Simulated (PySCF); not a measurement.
PySCF input (M06-L/def2-TZVPD):

```python
from pyscf import gto, scf, dft

mol = gto.M(
    atom='''
    I     0.00000000    0.00000000    0.00000000
    ''',
    basis='def2-tzvpd',
    ecp='def2-tzvp',
    charge=0,
    spin=1,
    symmetry='D2h',
    verbose=4,
)

mf = dft.UKS(mol, xc='m06l').density_fit(auxbasis='def2-universal-jkfit')
mf.grids.level = 4
mf.conv_tol = 1e-9
mf.max_cycle = 100
mf.max_memory = 1500
mf.kernel()
if not mf.converged:
    mf = mf.newton()
    mf.kernel(mf.make_rdm1())
mf.analyze()
```

Output:

```
PySCF version 2.14.0

[INPUT] verbose = 4
[INPUT] num. atoms = 1
[INPUT] num. electrons = 25
[INPUT] charge = 0
[INPUT] spin (= nelec alpha-beta = 2S) = 1
[INPUT] symmetry D2h subgroup None
[INPUT] Mole.unit = angstrom
[INPUT] Symbol           X                Y                Z      unit          X                Y                Z       unit  Magmom
[INPUT]  1 I      0.000000000000   0.000000000000   0.000000000000 AA    0.000000000000   0.000000000000   0.000000000000 Bohr   0.0

nuclear repulsion = 0
point group symmetry = SO3, use subgroup D2h
symmetry origin: [0. 0. 0.]
symmetry axis x: [1. 0. 0.]
symmetry axis y: [0. 1. 0.]
symmetry axis z: [0. 0. 1.]
num. orbitals of irrep Ag = 15
num. orbitals of irrep B1g = 4
num. orbitals of irrep B2g = 4
num. orbitals of irrep B3g = 4
num. orbitals of irrep Au = 2
num. orbitals of irrep B1u = 10
num. orbitals of irrep B2u = 10
num. orbitals of irrep B3u = 10
number of shells = 19
number of NR pGTOs = 104
number of NR cGTOs = 59
basis = def2-tzvpd
ecp = def2-tzvp

******** <class 'pyscf.df.df_jk.DFSymAdaptedUKS'> ********
method = DFSymAdaptedUKS
initial guess = minao
damping factor = 0
level_shift factor = 0
DIIS = <class 'pyscf.scf.diis.CDIIS'>
diis_start_cycle = 1
diis_space = 8
diis_damp = 0
SCF conv_tol = 1e-09
SCF conv_tol_grad = None
SCF max_cycles = 100
direct_scf = False
number electrons alpha = 13  beta = 12
XC library pyscf.dft.libxc version 7.1.2
    S. Lehtola, C. Steigemann, M. J. T. Oliveira, and M. A. L. Marques,  SoftwareX 7, 1–5 (2018)
XC functionals = m06l
    Y. Zhao and D. G. Truhlar,  J. Chem. Phys. 125, 194101 (2006)
    Y. Zhao and D. G. Truhlar,  J. Chem. Phys. 125, 194101 (2006)
    Y. Zhao and D. G. Truhlar,  Theor. Chem. Acc. 120, 215 (2008)
radial grids:
    Treutler-Ahlrichs [JCP 102, 346 (1995); DOI:10.1063/1.469408] (M4) radial grids

becke partition: Becke, JCP 88, 2547 (1988); DOI:10.1063/1.454033
pruning grids: <function nwchem_prune>
grids dens level: 4
symmetrized grids: D2h
atomic radii adjust function: <function treutler_atomic_radii_adjust>
[...]
beta  HOMO (B1u) = -0.24497798877756  LUMO (B3u) = -0.230954005663125
  HOMO = -0.244977988778  LUMO = -0.230954005663  gap/eV = 0.38161
Extra cycle  E= -297.848668264676  delta_E= -5.34e-12  |g|= 1.45e-06  |ddm|= 1.1e-05
converged SCF energy = -297.848668264676  <S^2> = 0.75383858  2S+1 = 2.0038349
**** SCF Summaries ****
Total Energy =                        -297.848668264676007
Nuclear Repulsion Energy =               0.000000000000000
One-electron Energy =                 -517.522731900848839
Two-electron Energy =                  219.674063636172804
Two-electron Coulomb Energy =          242.049521777334547
DFT Exchange-Correlation Energy =      -22.375458141161733
HOMO-LUMO gap [eV] =                     0.381612018064855
Wave-function symmetry = B3u
alpha occupancy for each irrep:     Ag  B1g  B2g  B3g   Au  B1u  B2u  B3u
                                     4    1    1    1    0    2    2    2
beta  occupancy for each irrep:     Ag  B1g  B2g  B3g   Au  B1u  B2u  B3u
                                     4    1    1    1    0    2    2    1
**** MO energy ****
alpha MO #1 (Ag #1), energy= -6.77824369238024 occ= 1
alpha MO #2 (B3u #1), energy= -4.82007779755244 occ= 1
alpha MO #3 (B2u #1), energy= -4.80113060419458 occ= 1
alpha MO #4 (B1u #1), energy= -4.80113057944214 occ= 1
alpha MO #5 (Ag #2), energy= -1.89238201153251 occ= 1
alpha MO #6 (B1g #1), energy= -1.8872461456409 occ= 1
alpha MO #7 (B2g #1), energy= -1.88724612936604 occ= 1
alpha MO #8 (Ag #3), energy= -1.87140470577041 occ= 1
alpha MO #9 (B3g #1), energy= -1.8714047059053 occ= 1
alpha MO #10 (Ag #4), energy= -0.660901510478666 occ= 1
alpha MO #11 (B3u #2), energy= -0.298681593353749 occ= 1
alpha MO #12 (B2u #2), energy= -0.255665170422278 occ= 1
alpha MO #13 (B1u #2), energy= -0.255665160821511 occ= 1
alpha MO #14 (B3u #3), energy= 0.0203609389491746 occ= 0
alpha MO #15 (B1u #3), energy= 0.0323998595746504 occ= 0
alpha MO #16 (B2u #3), energy= 0.0323998632292701 occ= 0
alpha MO #17 (Ag #5), energy= 0.0394138697922939 occ= 0
alpha MO #18 (Ag #6), energy= 0.0878741582457918 occ= 0
alpha MO #19 (B1g #2), energy= 0.0912302867598542 occ= 0
alpha MO #20 (B2g #2), energy= 0.0912302906024614 occ= 0
alpha MO #21 (B3g #2), energy= 0.0997130256087313 occ= 0
alpha MO #22 (Ag #7), energy= 0.0997130281628404 occ= 0
alpha MO #23 (B3u #4), energy= 0.253655115756474 occ= 0
alpha MO #24 (B2u #4), energy= 0.258080668491353 occ= 0
alpha MO #25 (B1u #4), energy= 0.258080682421965 occ= 0
alpha MO #26 (Ag #8), energy= 0.308137778547513 occ= 0
alpha MO #27 (B2g #3), energy= 0.319242453356602 occ= 0
alpha MO #28 (B1g #3), energy= 0.319242457526042 occ= 0
alpha MO #29 (B3g #3), energy= 0.346187509127591 occ= 0
alpha MO #30 (Ag #9), energy= 0.346187514118978 occ= 0
alpha MO #31 (Ag #10), energy= 0.499303111183153 occ= 0
alpha MO #32 (B3u #5), energy= 0.806595159426417 occ= 0
alpha MO #33 (B2u #5), energy= 0.811397354865229 occ= 0
alpha MO #34 (B1u #5), energy= 0.811397363154353 occ= 0
alpha MO #35 (Au #1), energy= 0.826678663032842 occ= 0
alpha MO #36 (B3u #6), energy= 0.826678665097865 occ= 0
alpha MO #37 (B1u #6), energy= 0.853552535782985 occ= 0
alpha MO #38 (B2u #6), energy= 0.853552535782984 occ= 0
alpha MO #39 (B3u #7), energy= 1.18202204044839 occ= 0
alpha MO #40 (B2u #7), energy= 1.21493293550956 occ= 0
alpha MO #41 (B1u #7), energy= 1.2149329438261 occ= 0
alpha MO #42 (Ag #11), energy= 1.43348806206878 occ= 0
alpha MO #43 (B1g #4), energy= 1.441548652329 occ= 0
alpha MO #44 (B2g #4), energy= 1.44154866114855 occ= 0
alpha MO #45 (B3g #4), energy= 1.46909580300055 occ= 0
alpha MO #46 (Ag #12), energy= 1.46909580439029 occ= 0
alpha MO #47 (B3u #8), energy= 2.96264290907813 occ= 0
alpha MO #48 (B2u #8), energy= 2.96555046208823 occ= 0
alpha MO #49 (B1u #8), energy= 2.96555047430794 occ= 0
alpha MO #50 (Au #2), energy= 2.97462456434771 occ= 0
alpha MO #51 (B3u #9), energy= 2.97462456488156 occ= 0
alpha MO #52 (B1u #9), energy= 2.99012227557365 occ= 0
alpha MO #53 (B2u #9), energy= 2.99012227557364 occ= 0
alpha MO #54 (Ag #13), energy= 4.08901458797086 occ= 0
alpha MO #55 (B3u #10), energy= 34.6951083426636 occ= 0
alpha MO #56 (B2u #10), energy= 34.7073677482024 occ= 0
alpha MO #57 (B1u #10), energy= 34.7073677595902 occ= 0
alpha MO #58 (Ag #14), energy= 42.9850316803244 occ= 0
alpha MO #59 (Ag #15), energy= 116.321472843338 occ= 0
beta  MO #1 (Ag #1), energy= -6.77603484784732 occ= 1
beta  MO #2 (B3u #1), energy= -4.81589958586 occ= 1
beta  MO #3 (B2u #1), energy= -4.79951771865778 occ= 1
beta  MO #4 (B1u #1), energy= -4.79951769429194 occ= 1
beta  MO #5 (Ag #2), energy= -1.88392723421459 occ= 1
beta  MO #6 (B1g #1), energy= -1.88132399722094 occ= 1
beta  MO #7 (B2g #1), energy= -1.88132398186269 occ= 1
beta  MO #8 (Ag #3), energy= -1.87002978330116 occ= 1
beta  MO #9 (B3g #1), energy= -1.87002978301658 occ= 1
beta  MO #10 (Ag #4), energy= -0.627472704740276 occ= 1
beta  MO #11 (B2u #2), energy= -0.24497799203716 occ= 1
beta  MO #12 (B1u #2), energy= -0.24497798877756 occ= 1
beta  MO #13 (B3u #2), energy= -0.230954005663125 occ= 0
beta  MO #14 (Ag #5), energy= 0.0318173599757463 occ= 0
beta  MO #15 (B2u #3), energy= 0.0354726380948005 occ= 0
beta  MO #16 (B1u #3), energy= 0.0354726400314718 occ= 0
beta  MO #17 (B3u #3), energy= 0.043607510514108 occ= 0
beta  MO #18 (Ag #6), energy= 0.0851227418078819 occ= 0
beta  MO #19 (B1g #2), energy= 0.0953876597407988 occ= 0
beta  MO #20 (B2g #2), energy= 0.0953876641538942 occ= 0
beta  MO #21 (Ag #7), energy= 0.0984437371498856 occ= 0
beta  MO #22 (B3g #2), energy= 0.0984437393889697 occ= 0
beta  MO #23 (B3u #4), energy= 0.238636885695457 occ= 0
beta  MO #24 (B2u #4), energy= 0.255086432478864 occ= 0
beta  MO #25 (B1u #4), energy= 0.255086444414878 occ= 0
beta  MO #26 (B2g #3), energy= 0.342613824642555 occ= 0
beta  MO #27 (B1g #3), energy= 0.342613825651875 occ= 0
beta  MO #28 (Ag #8), energy= 0.350465415628166 occ= 0
beta  MO #29 (B3g #3), energy= 0.350465419244336 occ= 0
beta  MO #30 (Ag #9), energy= 0.353608680955958 occ= 0
beta  MO #31 (Ag #10), energy= 0.512167097378188 occ= 0
beta  MO #32 (B2u #5), energy= 0.854263579058717 occ= 0
beta  MO #33 (B1u #5), energy= 0.854263583213922 occ= 0
beta  MO #34 (B1u #6), energy= 0.85629241322788 occ= 0
beta  MO #35 (B2u #6), energy= 0.856292413227877 occ= 0
beta  MO #36 (B3u #5), energy= 0.860382737199744 occ= 0
beta  MO #37 (Au #1), energy= 0.860382737603683 occ= 0
beta  MO #38 (B3u #6), energy= 0.863836893978965 occ= 0
beta  MO #39 (B3u #7), energy= 1.18717290552056 occ= 0
beta  MO #40 (B2u #7), energy= 1.22263942871856 occ= 0
beta  MO #41 (B1u #7), energy= 1.2226394378262 occ= 0
beta  MO #42 (Ag #11), energy= 1.46341668909069 occ= 0
beta  MO #43 (B1g #4), energy= 1.47066420226211 occ= 0
[...]
```
